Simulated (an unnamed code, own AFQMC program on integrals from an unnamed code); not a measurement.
**B3H+ (doublet): quantum Monte Carlo beside coupled cluster, cc-pVDZ**

Aim: compute B3H+ (doublet) with auxiliary-field quantum Monte Carlo on the same integrals as coupled cluster, and set the energies side by side.

Computed with the unnamed code, Gaussian basis, and an in-house AFQMC program on its integrals; all values are calculated. Level: cc-pVDZ, frozen cores.

The runs, in order: PBE (unrestricted); r2SCAN (unrestricted); PBE0 (unrestricted); B3LYP (unrestricted); wB97M-V (unrestricted); B2PLYP (unrestricted); CCSD(T) on ROHF; CCSDT(Q) on ROHF; CCSD(T) on UHF; CCSDT(Q) on UHF; CCSD(T) on UHF; Phaseless AFQMC, CISD trial on UHF; Phaseless AFQMC, single-determinant trial on UHF.

5 further runs of the same task are left out: 5 that didn't finish.

## (1) The system

The geometry is a PBE0/def2-TZVP stationary point (not a proven minimum) of the parent state, kept for this charge and spin.

4 atoms, charge 1, spin multiplicity 2.

Atoms are counted from 1 here; the program's logs count them from 0.

Bond lengths: B1–B2 1.597 Å, B1–B3 1.597 Å, B1–H4 1.184 Å, B2–B3 1.488 Å. Angles: B2–B1–B3 55.5°, B2–B1–H4 152.2°, B3–B1–H4 152.2°, B1–B2–B3 62.2°, B1–B3–B2 62.2°.

## (2) PBE (unrestricted)

The input, in.yaml:

```yaml
crystal:
  periodic: [false, false, false]
  atoms:
    - {symbol: B, position_ang: [0.000000, 0.000000, 0.877935]}
    - {symbol: B, position_ang: [0.000000, -0.744017, -0.535109]}
    - {symbol: B, position_ang: [0.000000, 0.744017, -0.535109]}
    - {symbol: H, position_ang: [0.000000, 0.000000, 2.062404]}
basis:
  gaussian: {orbitals: cc-pVDZ}
total_charge: 1
magnetization: {spin_polarized: true, initial_magnetization: 1}
hamiltonian: {xc: {name: PBE}}
output: {orbitals: {seedname: orbitals}}
```

Run with:

```
$ dft run in.yaml --threads 1 --pin off --events-out ev --progress --plain --max-ram 1843MiB
```

What it wrote:

```text
Functional definition: PBE
  name "PBE"
  cite "Perdew, Burke & Ernzerhof, Phys. Rev. Lett. 77, 3865 (1996) doi:10.1103/PhysRevLett.77.3865"
  parent pbe
  parameter kappa = 0.804
  parameter beta = 0.06672455060314922
  exchange = pbe_x(kappa = kappa, mu = beta*pi^2/3)
  correlation = pbe_c(beta = beta)
520 factors; their error is unknown
mean field evaluation 1: about -2018.2654 eV, gradient 2.9e1 eV
mean field evaluation 2: about -2008.8038 eV, gradient 4.0e1 eV
mean field evaluation 4: about -2025.6915 eV, gradient 3.5e0 eV
mean field evaluation 8: about -2025.7475 eV, gradient 3.1e-2 eV
mean field evaluation 16: about -2025.7476 eV, gradient 2.6e-5 eV
mean field evaluation 32: about -2025.5625 eV, gradient 4.0e0 eV
mean field -2025.74756476 eV, -74.4448499039 hartree, gradient 2.6e-5 eV, S^2 0.753450; 8 other end points of the search recorded, 0 dependent functions left out
reference -2025.74759519 eV, -74.4448510223 hartree; 8, 7 occupied and 39, 40 virtual orbitals, 520 factors
Total energy: -2025.74759519 eV, -74.4448510223 hartree
```

Wall time 2.6 s (1 thread of Arm Neoverse V1, shared host); peak memory 0.33 GiB.

From the report: ⟨S²⟩ of the determinant 0.753 (pure doublet: 0.75).

## (3) r2SCAN (unrestricted)

Edit in.yaml of step 2 so:

```diff
@@ -11,3 +11,2 @@
 magnetization: {spin_polarized: true, initial_magnetization: 1}
-hamiltonian: {xc: {name: PBE}}
-output: {orbitals: {seedname: orbitals}}
+hamiltonian: {xc: {name: r2SCAN}}
```

The command is unchanged.

What it wrote, cut to the lines that bear on the results:

```text
Functional definition: r2SCAN
  name "r2SCAN"
  cite "Furness, Kaplan, Ning, Perdew & Sun, J. Phys. Chem. Lett. 11, 8208 (2020) doi:10.1021/acs.jpclett.0c02405"
  cite "Furness, Kaplan, Ning, Perdew & Sun, J. Phys. Chem. Lett. 11, 9248 (2020) doi:10.1021/acs.jpclett.0c03077"
  parent r2scan
[...]
520 factors; their error is unknown
[...]
mean field -2027.69220204 eV, -74.5163140060 hartree, gradient 1.4e-5 eV, S^2 0.860271; 11 other end points of the search recorded, 0 dependent functions left out
reference -2027.69221193 eV, -74.5163143694 hartree; 8, 7 occupied and 39, 40 virtual orbitals, 520 factors
Total energy: -2027.69221193 eV, -74.5163143694 hartree
```

It took 18 s on 1 thread of Arm Neoverse V1, shared host; peak memory 0.33 GiB.

From the report: ⟨S²⟩ of the determinant 0.860 (pure doublet: 0.75).

## (4) PBE0 (unrestricted)

Edit in.yaml of step 3 so:

```diff
@@ -11,2 +11,3 @@
 magnetization: {spin_polarized: true, initial_magnetization: 1}
-hamiltonian: {xc: {name: r2SCAN}}
+hamiltonian: {xc: {name: PBE0}}
+output: {orbitals: {seedname: orbitals}}
```

Same command.

What it wrote:

```text
Functional definition: PBE0
  name "PBE0"
  cite "Adamo & Barone, J. Chem. Phys. 110, 6158 (1999) doi:10.1063/1.478522"
  cite "Perdew, Burke & Ernzerhof, Phys. Rev. Lett. 77, 3865 (1996) doi:10.1103/PhysRevLett.77.3865"
  parent pbe
  parameter a = 0.25
  parameter kappa = 0.804
  parameter beta = 0.06672455060314922
  exchange = (1 - a)*pbe_x(kappa = kappa, mu = beta*pi^2/3) + a*exact_x
  correlation = pbe_c(beta = beta)
520 factors; their error is unknown
mean field evaluation 1: about -2022.1484 eV, gradient 2.3e1 eV
mean field evaluation 2: about -2022.4649 eV, gradient 2.1e1 eV
mean field evaluation 4: about -2026.0708 eV, gradient 7.1e-1 eV
mean field evaluation 8: about -2026.0432 eV, gradient 2.9e-2 eV
mean field evaluation 16: about -2026.0434 eV, gradient 4.3e-4 eV
mean field evaluation 32: about -2025.1146 eV, gradient 4.2e0 eV
mean field -2026.04338024 eV, -74.4557209223 hartree, gradient 7.9e-6 eV, S^2 0.756507; 5 other end points of the search recorded, 0 dependent functions left out
reference -2026.04340295 eV, -74.4557217569 hartree; 8, 7 occupied and 39, 40 virtual orbitals, 520 factors
Total energy: -2026.04340295 eV, -74.4557217569 hartree
```

Wall time 2.7 s (1 thread of Arm Neoverse V1, shared host); peak memory 0.33 GiB.

From the report: ⟨S²⟩ of the determinant 0.757 (pure doublet: 0.75).

## (5) B3LYP (unrestricted)

Edit in.yaml of step 4 so:

```diff
@@ -11,3 +11,2 @@
 magnetization: {spin_polarized: true, initial_magnetization: 1}
-hamiltonian: {xc: {name: PBE0}}
-output: {orbitals: {seedname: orbitals}}
+hamiltonian: {xc: {name: B3LYP}}
```

Launched as before.

What it wrote, cut to the lines that bear on the results:

```text
Functional definition: B3LYP
  name "B3LYP"
  cite "Stephens, Devlin, Chabalowski & Frisch, J. Phys. Chem. 98, 11623 (1994) doi:10.1021/j100096a001"
  cite "Becke, Phys. Rev. A 38, 3098 (1988) doi:10.1103/PhysRevA.38.3098"
  cite "Lee, Yang & Parr, Phys. Rev. B 37, 785 (1988) doi:10.1103/PhysRevB.37.785"
  cite "Vosko, Wilk & Nusair, Can. J. Phys. 58, 1200 (1980) doi:10.1139/p80-159"
[...]
520 factors; their error is unknown
[...]
mean field -2029.26049946 eV, -74.5739478730 hartree, gradient 2.6e-5 eV, S^2 0.752844; 5 other end points of the search recorded, 0 dependent functions left out
reference -2029.26069851 eV, -74.5739551881 hartree; 8, 7 occupied and 39, 40 virtual orbitals, 520 factors
Total energy: -2029.26069851 eV, -74.5739551881 hartree
```

It took 2.6 s on 1 thread of Arm Neoverse V1, shared host; peak memory 0.33 GiB.

From the report: ⟨S²⟩ of the determinant 0.753 (pure doublet: 0.75).

## (6) wB97M-V (unrestricted)

Edit in.yaml of step 5 so:

```diff
@@ -11,2 +11,3 @@
 magnetization: {spin_polarized: true, initial_magnetization: 1}
-hamiltonian: {xc: {name: B3LYP}}
+hamiltonian: {xc: {name: wB97M-V}}
+output: {orbitals: {seedname: orbitals}}
```

The command is unchanged.

What it wrote, cut to the lines that bear on the results:

```text
Functional definition: wB97M-V
  name "wB97M-V"
  cite "Mardirossian & Head-Gordon, J. Chem. Phys. 144, 214110 (2016) doi:10.1063/1.4952647"
  cite "Becke, J. Chem. Phys. 107, 8554 (1997) doi:10.1063/1.475007"
  cite "Vydrov & Van Voorhis, J. Chem. Phys. 133, 244103 (2010) doi:10.1063/1.3521275"
  # Of w^i u^j: cxij and so on, Table III.
[...]
  gx(w, u) = 1 - cx + cx01*u + cx10*w
  gss(w, u) = css00 + css04*u^4 + css10*w + css20*w^2 + css43*w^4*u^3
  gos(w, u) = cos00 + cos10*w + (cos20 + cos21*u)*w^2 + (cos60 + cos61*u)*w^6
[...]
      + integral(e_c_pw_mod_opposite_spin*gos(b97_w_opposite, b97_u_opposite)) + vv10(b, c)
520 factors; their error is unknown
158 factors; integrals over basis functions are off by at most 4.4e-6 eV
[...]
mean field -2028.02383088 eV, -74.5285011410 hartree, gradient 4.6e-5 eV, S^2 0.751120; 4 other end points of the search recorded, 0 dependent functions left out
reference -2028.02386456 eV, -74.5285023785 hartree; 8, 7 occupied and 39, 40 virtual orbitals, 520 factors
Total energy: -2028.02386456 eV, -74.5285023785 hartree
```

Run time: 11 s. Hardware: 1 thread of Arm Neoverse V1, shared host; peak memory 0.33 GiB.

From the report: ⟨S²⟩ of the determinant 0.751 (pure doublet: 0.75).

## (7) B2PLYP (unrestricted)

Edit in.yaml of step 6 so:

```diff
@@ -11,3 +11,3 @@
 magnetization: {spin_polarized: true, initial_magnetization: 1}
-hamiltonian: {xc: {name: wB97M-V}}
-output: {orbitals: {seedname: orbitals}}
+hamiltonian: {xc: {name: B2PLYP}}
+correlation: {electrons: outside_noble_gas}
```

Launched as before.

What it wrote, cut to the lines that bear on the results:

```text
Functional definition: B2PLYP
  name "B2PLYP"
  cite "Grimme, J. Chem. Phys. 124, 034108 (2006) doi:10.1063/1.2148954"
  cite "Becke, Phys. Rev. A 38, 3098 (1988) doi:10.1103/PhysRevA.38.3098"
  cite "Lee, Yang & Parr, Phys. Rev. B 37, 785 (1988) doi:10.1103/PhysRevB.37.785"
[...]
441 factors; integrals over basis functions are off by at most 9.0e-4 eV
[...]
mean field -2024.68043072 eV, -74.4056334514 hartree, gradient 7.6e-6 eV, S^2 0.849463; 8 other end points of the search recorded, 0 dependent functions left out
3 core orbitals not correlated: weight in the atoms' cores, before any rotation towards them, 1.000 or more for the frozen orbitals, at most 0.000 for the correlated occupied ones
reference -2024.68055711 eV, -74.4056380959 hartree; 5, 4 occupied and 39, 40 virtual orbitals, 441 factors
second order -7.04726939 eV of doubles, -0.00000000 eV of singles
Total energy: -2026.58331984 eV, -74.4755633367 hartree
```

Wall time 4.8 s (1 thread of Arm Neoverse V1, shared host); peak memory 0.33 GiB.

From the report: ⟨S²⟩ of the determinant 0.849 (pure doublet: 0.75).

## (8) CCSD(T) on ROHF

Edit in.yaml of step 7 so:

```diff
@@ -10,4 +10,3 @@
 total_charge: 1
-magnetization: {spin_polarized: true, initial_magnetization: 1}
-hamiltonian: {xc: {name: B2PLYP}}
-correlation: {electrons: outside_noble_gas}
+magnetization: {spin_polarized: false, initial_magnetization: 1}
+correlation: {method: ccsd_t, electrons: outside_noble_gas, hamiltonian_folder: ham}
```

Same command.

What it wrote, cut to the lines that bear on the results:

```text
Functional definition: HF
  name "HF"
  cite "Fock, Z. Phys. 61, 126 (1930) doi:10.1007/BF01340294"
  parent pbe
[...]
441 factors; integrals over basis functions are off by at most 9.0e-4 eV
[...]
mean field -2015.73703964 eV, -74.0769698913 hartree, gradient 2.8e-6 eV, S^2 0.750000; 5 other end points of the search recorded, 0 dependent functions left out
[...]
determinant -2015.73703964 eV, -74.0769698913 hartree, with singles and doubles -2021.98108740 eV, -74.3064344141 hartree
determinant -2014.36794292 eV, -74.0266565146 hartree, with singles and doubles -2020.96868068 eV, -74.2692291532 hartree
determinant -2013.99610924 eV, -74.0129918791 hartree, with singles and doubles -2020.32287083 eV, -74.2454960788 hartree
determinant -2013.98471584 eV, -74.0125731794 hartree, with singles and doubles -2019.98830861 eV, -74.2332011441 hartree
unrestricted determinant -2016.06734501 eV, -74.0891083897 hartree, S^2 1.5696
3 core orbitals not correlated: weight in the atoms' cores, before any rotation towards them, 1.000 or more for the frozen orbitals, at most 0.000 for the correlated occupied ones
reference -2015.73703964 eV, -74.0769698913 hartree; 5, 4 occupied and 39, 40 virtual orbitals, 441 factors
second order -5.34088676 eV of doubles, -0.03325699 eV of singles
cycle   1  -6.24399881 eV  change    4.9e-5 eV  update   2.8e-3
[...]
cycle   9  -6.24571516 eV  change   -4.3e-7 eV  update   6.5e-6
perturbative correction -0.44229171 eV, -0.0162539206 hartree
Total energy: -2022.42504652 eV, -74.3227496106 hartree
```

It took 3.7 s on 1 thread of Arm Neoverse V1, shared host; peak memory 0.33 GiB.

From the report: correlation -6.6880 eV; T1 0.047; largest double amplitude 0.15.

This run also writes the integrals to the folder ham.

## (9) CCSDT(Q) on ROHF

Edit in.yaml of step 8 so:

```diff
@@ -11,2 +11,2 @@
 magnetization: {spin_polarized: false, initial_magnetization: 1}
-correlation: {method: ccsd_t, electrons: outside_noble_gas, hamiltonian_folder: ham}
+correlation: {method: ccsdt_q, electrons: outside_noble_gas}
```

Same command.

What it wrote, cut to the lines that bear on the results:

```text
Functional definition: HF
  name "HF"
  cite "Fock, Z. Phys. 61, 126 (1930) doi:10.1007/BF01340294"
  parent pbe
[...]
859 factors; integrals over basis functions are off by at most 1.7e-7 eV
[...]
mean field -2015.73705013 eV, -74.0769702768 hartree, gradient 2.8e-6 eV, S^2 0.750000; 5 other end points of the search recorded, 0 dependent functions left out
[...]
determinant -2015.73705013 eV, -74.0769702768 hartree, with singles and doubles -2021.98109155 eV, -74.3064345664 hartree
determinant -2014.36795666 eV, -74.0266570195 hartree, with singles and doubles -2020.96868851 eV, -74.2692294409 hartree
determinant -2013.99612269 eV, -74.0129923732 hartree, with singles and doubles -2020.32287761 eV, -74.2454963280 hartree
determinant -2013.98472004 eV, -74.0125733337 hartree, with singles and doubles -2019.98830868 eV, -74.2332011468 hartree
unrestricted determinant -2016.06735717 eV, -74.0891088365 hartree, S^2 1.5696
3 core orbitals not correlated: weight in the atoms' cores, before any rotation towards them, 1.000 or more for the frozen orbitals, at most 0.000 for the correlated occupied ones
reference -2015.73705013 eV, -74.0769702768 hartree; 5, 4 occupied and 39, 40 virtual orbitals, 859 factors
second order -5.34089722 eV of doubles, -0.03325696 eV of singles
cycle   1  -5.80613955 eV  change   -4.3e-1 eV  update   1.2e-1
[...]
cycle  23  -6.72996196 eV  change    3.8e-7 eV  update   7.6e-7
perturbative correction -0.03916955 eV, -0.0014394544 hartree
Total energy: -2022.50618164 eV, -74.3257312712 hartree
```

Wall time 45 s (1 thread of Arm Neoverse V1, shared host); peak memory 0.59 GiB.

From the report: correlation -6.7691 eV; T1 0.054; largest double amplitude 0.18.

## (10) CCSD(T) on UHF

Edit in.yaml of step 9 so:

```diff
@@ -10,3 +10,3 @@
 total_charge: 1
-magnetization: {spin_polarized: false, initial_magnetization: 1}
-correlation: {method: ccsdt_q, electrons: outside_noble_gas}
+magnetization: {spin_polarized: true, initial_magnetization: 1}
+correlation: {method: ccsd_t, electrons: outside_noble_gas, hamiltonian_folder: ham}
```

Launched as before.

What it wrote, cut to the lines that bear on the results:

```text
Functional definition: HF
  name "HF"
  cite "Fock, Z. Phys. 61, 126 (1930) doi:10.1007/BF01340294"
  parent pbe
[...]
441 factors; integrals over basis functions are off by at most 9.0e-4 eV
[...]
mean field -2016.06734501 eV, -74.0891083897 hartree, gradient 2.6e-6 eV, S^2 1.569605; 20 other end points of the search recorded, 0 dependent functions left out
determinant -2016.06734501 eV, -74.0891083897 hartree, with singles and doubles -2021.89961222 eV, -74.3034402565 hartree
determinant -2015.84831197 eV, -74.0810590739 hartree, with singles and doubles -2021.93749605 eV, -74.3048324614 hartree
determinant -2014.86510223 eV, -74.0449267822 hartree, with singles and doubles -2020.86229260 eV, -74.2653194634 hartree
determinant -2014.68760983 eV, -74.0384040569 hartree, with singles and doubles -2020.01022587 eV, -74.2340065886 hartree
[...]
determinant -2014.26525950 eV, -74.0228829684 hartree, with singles and doubles -2019.55645858 eV, -74.2173309485 hartree
determinant -2014.23838321 eV, -74.0218952831 hartree, with singles and doubles -2020.30631583 eV, -74.2448876941 hartree
determinant -2016.06734501 eV, -74.0891083897 hartree, with singles and doubles -2021.94041760 eV, -74.3049398262 hartree
determinant -2015.84831197 eV, -74.0810590739 hartree, with singles and doubles -2021.97316818 eV, -74.3061433879 hartree
3 core orbitals not correlated: weight in the atoms' cores, before any rotation towards them, 1.000 or more for the frozen orbitals, at most 0.000 for the correlated occupied ones
reference -2015.84831197 eV, -74.0810590739 hartree; 5, 4 occupied and 39, 40 virtual orbitals, 441 factors
second order -4.76060265 eV of doubles, -0.00000000 eV of singles
cycle   1  -6.12485617 eV  change    3.9e-8 eV  update   2.1e-6
perturbative correction -0.41039443 eV, -0.0150817171 hartree
Total energy: -2022.38356257 eV, -74.3212251036 hartree
```

Run time: 8.5 s. Hardware: 1 thread of Arm Neoverse V1, shared host; peak memory 0.33 GiB.

From the report: ⟨S²⟩ of the determinant 1.274 (pure doublet: 0.75); correlation -6.5353 eV; T1 0.099; largest double amplitude 0.16. The determinant is far from a pure spin state, so its energy mixes those of several spin states (harmless only where they are near-degenerate, as at dissociation).

This run also writes the integrals to the folder ham.

## (11) CCSDT(Q) on UHF

Edit in.yaml of step 10 so:

```diff
@@ -11,2 +11,2 @@
 magnetization: {spin_polarized: true, initial_magnetization: 1}
-correlation: {method: ccsd_t, electrons: outside_noble_gas, hamiltonian_folder: ham}
+correlation: {method: ccsdt_q, electrons: outside_noble_gas}
```

Same command.

What it wrote, cut to the lines that bear on the results:

```text
Functional definition: HF
  name "HF"
  cite "Fock, Z. Phys. 61, 126 (1930) doi:10.1007/BF01340294"
  parent pbe
[...]
859 factors; integrals over basis functions are off by at most 1.7e-7 eV
[...]
mean field -2016.06735717 eV, -74.0891088365 hartree, gradient 2.6e-6 eV, S^2 1.569607; 18 other end points of the search recorded, 0 dependent functions left out
determinant -2016.06735717 eV, -74.0891088365 hartree, with singles and doubles -2021.89961702 eV, -74.3034404327 hartree
determinant -2015.84832328 eV, -74.0810594895 hartree, with singles and doubles -2021.93749981 eV, -74.3048325995 hartree
determinant -2014.86511754 eV, -74.0449273449 hartree, with singles and doubles -2020.86231097 eV, -74.2653201383 hartree
determinant -2014.68761473 eV, -74.0384042371 hartree, with singles and doubles -2020.01022461 eV, -74.2340065424 hartree
[...]
determinant -2014.26527126 eV, -74.0228834007 hartree, with singles and doubles -2019.55646441 eV, -74.2173311624 hartree
determinant -2014.23839728 eV, -74.0218958004 hartree, with singles and doubles -2020.30631956 eV, -74.2448878309 hartree
determinant -2016.06735717 eV, -74.0891088365 hartree, with singles and doubles -2021.94042129 eV, -74.3049399620 hartree
determinant -2015.84832328 eV, -74.0810594895 hartree, with singles and doubles -2021.97317295 eV, -74.3061435632 hartree
3 core orbitals not correlated: weight in the atoms' cores, before any rotation towards them, 1.000 or more for the frozen orbitals, at most 0.000 for the correlated occupied ones
reference -2015.84832328 eV, -74.0810594895 hartree; 5, 4 occupied and 39, 40 virtual orbitals, 859 factors
second order -4.76060446 eV of doubles, -0.00000000 eV of singles
cycle   1  -5.33965340 eV  change   -5.8e-1 eV  update   1.2e-1
[...]
cycle  24  -6.62155767 eV  change    2.0e-7 eV  update   7.5e-7
perturbative correction -0.04630304 eV, -0.0017016054 hartree
Total energy: -2022.51618399 eV, -74.3260988509 hartree
```

It took 47 s on 1 thread of Arm Neoverse V1, shared host; peak memory 0.46 GiB.

From the report: ⟨S²⟩ of the determinant 1.274 (pure doublet: 0.75); correlation -6.6679 eV; T1 0.110; largest double amplitude 0.20. The determinant is far from a pure spin state, so its energy mixes those of several spin states (harmless only where they are near-degenerate, as at dissociation).

## (12) CCSD(T) on UHF

Edit in.yaml of step 11 so:

```diff
@@ -8,5 +8,5 @@
 basis:
-  gaussian: {orbitals: cc-pVDZ}
+  gaussian: {orbitals: def2-TZVPP}
 total_charge: 1
 magnetization: {spin_polarized: true, initial_magnetization: 1}
-correlation: {method: ccsdt_q, electrons: outside_noble_gas}
+correlation: {method: ccsd_t, electrons: outside_noble_gas}
```

The command is unchanged.

What it wrote, cut to the lines that bear on the results:

```text
Functional definition: HF
  name "HF"
  cite "Fock, Z. Phys. 61, 126 (1930) doi:10.1007/BF01340294"
  parent pbe
[...]
653 factors; integrals over basis functions are off by at most 1.8e-3 eV
[...]
mean field -2016.59550665 eV, -74.1085179720 hartree, gradient 2.1e-6 eV, S^2 1.598092; 26 other end points of the search recorded, 0 dependent functions left out
determinant -2016.59550665 eV, -74.1085179720 hartree, with singles and doubles -2023.41192494 eV, -74.3590167236 hartree
determinant -2016.39912725 eV, -74.1013011620 hartree, with singles and doubles -2023.47384551 eV, -74.3612922627 hartree
determinant -2016.31560620 eV, -74.0982318202 hartree, with singles and doubles -2023.47934771 eV, -74.3614944647 hartree
determinant -2016.31302469 eV, -74.0981369515 hartree, with singles and doubles -2023.49096283 eV, -74.3619213124 hartree
[...]
determinant -2016.31560620 eV, -74.0982318202 hartree, with singles and doubles -2023.45425755 eV, -74.3605724185 hartree
determinant -2016.31302469 eV, -74.0981369515 hartree, with singles and doubles -2023.45310490 eV, -74.3605300593 hartree
determinant -2016.38748529 eV, -74.1008733278 hartree, with singles and doubles -2023.51065713 eV, -74.3626450649 hartree
determinant -2016.27217406 eV, -74.0966357185 hartree, with singles and doubles -2023.58505669 eV, -74.3653791981 hartree
3 core orbitals not correlated: weight in the atoms' cores, before any rotation towards them, 1.000 or more for the frozen orbitals, at most 0.000 for the correlated occupied ones
reference -2016.59550665 eV, -74.1085179720 hartree; 5, 4 occupied and 99, 100 virtual orbitals, 653 factors
second order -5.40659244 eV of doubles, -0.00000000 eV of singles
cycle   1  -6.79742393 eV  change   -1.8e-6 eV  update   3.4e-6
perturbative correction -0.48123374 eV, -0.0176850137 hartree
Total energy: -2023.87416433 eV, -74.3760037078 hartree
```

Run time: 73 s. Hardware: 1 thread of Arm Neoverse V1, shared host; peak memory 0.76 GiB.

From the report: ⟨S²⟩ of the determinant 1.598 (pure doublet: 0.75); correlation -7.2787 eV; T1 0.108; largest double amplitude 0.10. The determinant is far from a pure spin state, so its energy mixes those of several spin states (harmless only where they are near-degenerate, as at dissociation).

(Continued in part 2 of 2.)
